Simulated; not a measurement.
With the unnamed program at the r²SCAN level (PAW), PtS₂ in the CdI2 type structure (P-3m1) relaxes to a = 3.548 Å, c = 5.613 Å. Pt has 6 nearest neighbours from 2.39 Å (octahedral); S has 3 nearest neighbours from 2.39 Å (trigonal pyramidal). Against the elements it lies at -453 meV/atom, with no fitted shifts.

It is gapped at this level: 1.23 eV (indirect).

Measured, for comparison: gap (eV) 0.70 [bulk, cited; temperature not stated; as given in Two-dimensional noble-metal chalcogenides and phosphochalcogenides, Angew. Chem. Int. Ed. (2020), anie201914886, PMC7463173] against 1.23 (no spin–orbit coupling); a (Å) 3.542 [temperature not stated; as given in Torbjörn Björkman, The Journal of Chemical Physics (2014), arXiv:1406.2436] against 3.548; c (Å) 5.036 [temperature not stated; as given in Torbjörn Björkman, The Journal of Chemical Physics (2014), arXiv:1406.2436] against 5.613. The calculation is for a static lattice.

Symmetry was held in the r²SCAN relaxation. No spin polarisation was allowed. A crystal of weakly bound layers computed without a dispersion correction: the cell and the soft elastic constants depend strongly on that. The references are the lowest solids computed at this level, not always the standard phases. Spin–orbit coupling is left out wherever it is not named.

Potentials: the later of the program's two PAW sets.
